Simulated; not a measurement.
# Lattice thermal conductivity of PbSe (rock salt, Fm-3m)

Method: a three-phonon Boltzmann calculation with natural isotopes; r2SCAN; third-order constants from a 54-atom supercell out to 6.5 Å, harmonic mesh 6×6×6, k mesh 6×6×6, scattering mesh 15×15×15. Spin-orbit coupling is not included.

```csv
T (K),κ (W/m/K),"κ, relaxation time",coherences (mean)
100,2.9,2.5,0.077
150,2.0,1.7,0.10
200,1.6,1.4,0.12
250,1.3,1.1,0.13
300,1.1,0.97,0.14
400,0.88,0.78,0.15
500,0.74,0.66,0.16
600,0.65,0.58,0.17
800,0.53,0.48,0.17
1000,0.46,0.42,0.17
```

```yaml
mean free path below which half of κ is carried at 300 K: 1.6 nm
highest_phonon_frequency: 4.6 THz
exponent n of κ ∝ T⁻ⁿ above 300 K: 0.73
```

Computed at 300 K against measurement: lattice thermal conductivity 1.1 computed, 2 measured W/(m K) (-44 %; Cormac Toher, Corey Oses, Jose J. Plata et al., Physical Review Materials (2017), arXiv:1611.05714).  

The result is for a perfect infinite crystal and omits four-phonon processes.

The crystal is held in this phase throughout; melting and phase transitions are not modelled.
